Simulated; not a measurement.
MnSi in space group P2_13 (No. 198; Mn on 4a, Si on 4a), PBEsol in a plane-wave PAW code, all energies at zero smearing, with the estimated change up to a 700 eV cutoff added, with one set of potentials and settings (totals compare only within such a set). Cell of 8 atoms (4 Mn, 4 Si): -17965.516 eV.

```json
[
 {"element": "Mn", "reference phase": "I-43m, 29 atoms in the cell, spin-polarised", "E (eV/atom)": "-3868.8358"},
 {"element": "Si", "reference phase": "Fd-3m, 2 atoms in the cell", "E (eV/atom)": "-621.4938"}
]
```

Formation energy per atom, worked out: (-17965.516 − 4×(-3868.8358) − 4×(-621.4938))/8 = -0.525 eV/atom (-51 kJ per mol of atoms), at 0 K, without zero-point energy or fitted corrections.

Measured, for comparison: ΔH_f (eV/atom) -0.41 [room temperature; 298 K; as given in Amanda Wang, Ryan Kingsbury, Matthew McDermott et al., Scientific Reports (2021), doi:10.1038/s41598-021-94550-5] against -0.52. The calculation is for a static lattice.

Symmetry was held in the PBEsol relaxation. Spin order of the final state: ferromagnetic, chosen from 5 collinear starts compared on coarse meshes (ties went to the first, and starts can fall back to one state), not a proven ground state. Textbook magnetic order: helical. The references are the lowest solids computed at this level, not always the standard phases.

Potentials: the earlier of the program's two PAW sets. The files were generated under PBE; for other functionals the program regenerates the frozen cores, and for LDA and PBEsol the local potential too.
